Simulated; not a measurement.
CsI (CsCl type, space group No. 221), PBE (plane waves, PAW), all energies at zero smearing, with the estimated change up to a 700 eV cutoff added, with one set of potentials and settings (totals compare only within such a set). Cell of 2 atoms (1 Cs, 1 I): -13186.754 eV.

```
element                reference phase  E (eV/atom)
-------  -----------------------------  -----------
Cs       P6_3/mmc, 2 atoms in the cell   -5670.7673
I            Cmce, 4 atoms in the cell   -7512.9095
```

Formation energy per atom, worked out: (-13186.754 − 1×(-5670.7673) − 1×(-7512.9095))/2 = -1.539 eV/atom (-148 kJ per mol of atoms), at 0 K, without zero-point energy or fitted corrections.

Measured, for comparison: ΔH_f (eV/atom) -1.80 [room temperature; 298 K; as given in Amanda Wang, Ryan Kingsbury, Matthew McDermott et al., Scientific Reports (2021), doi:10.1038/s41598-021-94550-5] against -1.54. The calculation is for a static lattice.

Space group Pm-3m (CsCl type). The PBE relaxation kept the symmetry of its start. The references are the lowest solids computed at this level, not always the standard phases. Scalar-relativistic: spin–orbit coupling is off unless named, which matters more the heavier the elements.

Potentials: the later of the program's two PAW sets.
